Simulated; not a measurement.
# Ag: computed property card

Ag:
```cif
data_Ag4
_chemical_formula_sum 'Ag4'
_space_group_name_H-M_alt 'Fm-3m'
_space_group_IT_number 225
_space_group_name_Hall '-F 4 2 3'
_cell_length_a 4.07267
_cell_length_b 4.07267
_cell_length_c 4.07267
_cell_angle_alpha 90.000
_cell_angle_beta 90.000
_cell_angle_gamma 90.000
loop_
_atom_site_label
_atom_site_type_symbol
_atom_site_symmetry_multiplicity
_atom_site_Wyckoff_symbol
_atom_site_fract_x
_atom_site_fract_y
_atom_site_fract_z
_atom_site_occupancy
Ag1 Ag 4 a 0.00000 0.00000 0.00000 1
```
(The calculation used a cell of 1 atom; values per cell refer to that cell.)

Space group Fm-3m (No. 225), fcc (Cu type); conventional cell a = 4.0727 Å, b = 4.0727 Å, c = 4.0727 Å, α = 90.00°, β = 90.00°, γ = 90.00°.

Method: PBE+D3(BJ) (plane waves, PAW). Structure relaxed to zero pressure with the same functional. Other levels are named where they apply.

Cell and energy:

| Quantity | Result |
|---|---|
| Volume per atom | 16.89 Å³ |
| Density | 10.61 g/cm³ |

Electronic structure:

| Property | Result |
|---|---|
| Electronic character | metallic (no gap) |
| Density of states at the Fermi level | 0.27 states/eV per atom (mean over ±0.08 eV) |

Mechanics:

| Quantity | Value |
|---|---|
| Bulk modulus (Birch–Murnaghan fit) | 110 GPa |
| Pressure derivative B′ | 5.7 |
| Elastic constants (relaxed ions, GPa) | C11 = 135, C12 = 99.4, C44 = 51.3 |
| Mechanical stability | stable (all eigenvalues of C positive) |
| Hill bulk and shear moduli | 111 and 33.6 GPa |
| Young's modulus | 91.7 GPa |
| Poisson's ratio | 0.36 |
| Debye temperature from the elastic constants | 233 K |

Measured values beside these (the calculation is for a static lattice, so differences also hold thermal and zero-point effects unless the basis says static lattice):

| quantity | measured | PBE+D3(BJ) | basis and source |
|---|---|---|---|
| a (Å) | 4.062 | 4.073 | static lattice; 0 K; static lattice: zero-point anharmonic expansion removed; as given in Daniel Mejia-Rodriguez, S. B. Trickey, Physical review. B. (2018), arXiv:1807.09216 |
| B₀ (GPa) | 110 | 110 | static lattice; 0 K; corrected for temperature and zero-point phonon effects; as given in H. Levämäki, M. P. J. Punkkinen, K. Kokko et al., Physical Review B (2014), arXiv:1402.3671 |
| C11 (GPa) | 131 | 135 | 0 K or low temperature; 0 K; low-temperature values given for 0 K; zero-point effects included; as given in Changle Li, Song Lu, Levente Vitos, Scripta Materialia (2021), arXiv:2102.01972 |
| C12 (GPa) | 97.3 | 99.4 | 0 K or low temperature; 0 K; low-temperature values given for 0 K; zero-point effects included; as given in Changle Li, Song Lu, Levente Vitos, Scripta Materialia (2021), arXiv:2102.01972 |
| C44 (GPa) | 51.1 | 51.3 | 0 K or low temperature; 0 K; low-temperature values given for 0 K; zero-point effects included; as given in Changle Li, Song Lu, Levente Vitos, Scripta Materialia (2021), arXiv:2102.01972 |

The PBE+D3(BJ) relaxation kept the symmetry of its start. The run is not spin-polarised. The pairwise dispersion correction was not fitted to metals. As this level gives no gap, shear constants depend on the k-mesh and smearing (Fermi–Dirac, 0.1 eV here). Scalar-relativistic: spin–orbit coupling is off unless named, which matters more the heavier the elements.

Potentials: the later of the program's two PAW sets.
